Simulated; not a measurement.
Rock-salt CdO was calculated with r²SCAN0 (PAW).

Numerical settings: plane-wave cutoff 520 eV, 10×10×10 k mesh, Fermi–Dirac smearing 0.01 eV, scalar-relativistic PAW data made under PBE.

Properties against volume:

```tsv
V (Å³/atom)	P (GPa)	direct gap at Γ (eV)	smallest gap on the k mesh (eV)
12.105	9.57	3.871	2.176
12.424	4.58	3.666	2.097
12.742	0.25	3.474	2.019
12.962	-2.39	3.348	1.968
13.379	-6.77	3.122	1.872
```

The fundamental gap (2.01 eV at the equilibrium volume, on the SCF mesh) lies elsewhere than Γ–Γ.

Measured, for comparison: band gap 0.84 eV (100 K, zero-point motion not removed, lower of two indirect gaps; as tabulated in Menéndez-Proupin et al. (2004), arXiv:cond-mat/0405700).

Spin–orbit coupling is not included.
